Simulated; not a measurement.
Spinel ZnGa2O4 was calculated with r²SCAN-D4 (PAW).

Settings: plane-wave cutoff 560 eV, 8×8×8 k mesh, Fermi–Dirac smearing 0.01 eV, scalar-relativistic PAW data made under PBE.

A third-order Birch–Murnaghan fit to the energies gives V0 = 10.226 Å³/atom, B0 = 202 GPa, B′ = 4.5.

```tsv
V (Å³/atom)	P (GPa)
9.816	…
10.021	…
10.225	0.00
10.430	…
10.634	…
```

### Question
Estimate the withheld pressures from this fit; the answers are the runs' own values.

### Answer

- 9.816, P (GPa): 9.03
- 10.021, P (GPa): 4.27
- 10.430, P (GPa): -3.82
- 10.634, P (GPa): -7.24

The formula P = (3/2) B0 (x^(7/3) − x^(5/3)) [1 + (3/4)(B′ − 4)(x^(2/3) − 1)] with x = V0/V meets the computed pressures within 0.04 GPa when these rounded values are put in.

Shape and atoms are relaxed at each volume.

Measured, for comparison: equilibrium volume per atom 10.34 Å³/atom (temperature not stated, no zero-point or thermal correction; as tabulated in Errandonea et al. (2009), arXiv:1005.0264). Computed (rounded) less measured: equilibrium volume per atom -1.1 %. A static lattice is as a rule a little smaller and stiffer than an uncorrected measurement, which narrows the difference in the equilibrium volume per atom and would widen misses of the other sign.

Note: the bulk modulus comes from volumes at which shape and atoms were relaxed.

Static lattice: no zero-point or thermal effects.

It cost roughly 8 core-minutes of CPU time.
